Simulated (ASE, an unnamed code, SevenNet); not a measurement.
# Lattice parameter c of graphite: levels of theory against measurement

Reference value: 6.67 Å (measured, low temperature, zero-point motion not removed; as tabulated in Berland et al. (2010), arXiv:1007.3305).

```
level (code)                    value (Å)  difference (%)
------------------------------  ---------  --------------
EMT (set for H, C, N, O) (ASE)      2.983             -55
SevenNet-0                          8.566             +28
PBE (unnamed code)                        8.718             +31
PBEsol-D3(BJ) (unnamed code)              6.578           -1.38
r²SCAN+rVV10 (unnamed code)               6.678           +0.12
```

Leaving aside EMT (set for H, C, N, O) (doubt noted below): Closest of the ranked levels: r²SCAN+rVV10 (+0.12 %). Among them PBE (+31 %) misses by most. Within 4 %: PBEsol-D3(BJ), r²SCAN+rVV10.

The measured value isn't corrected to a static lattice, so vibrations enter the comparison.  EMT (set for H, C, N, O): the cell has another shape than the first-principles one, perhaps another minimum in the same group. EMT (set for H, C, N, O), SevenNet-0: the cell moved over 20 % in volume from its start. EMT (set for H, C, N, O): the source marks these parameters as not for serious use. PBE: for a layered or molecular solid the relaxed cell lies over 5 % above the published volume, where the minimum can be shallow. PBE: the cell comes from a level without a dispersion term, which matters for the spacing of layers, chains or molecules. Cutoffs differ between the levels. The unnamed code's density-functional and Hartree–Fock values are scalar-relativistic unless marked +SOC, with PAW data made under PBE.

Empirical potentials (EMT (set for H, C, N, O)) are fitted to chosen data: where that held the value shown, agreement is built in, and what lay outside the fit can be far off. Machine-learned potentials (SevenNet-0) are trained on DFT data: a solid inside that data is no test of them.

Differences are worked out from the printed values.

The unnamed code is a program for electronic structure.
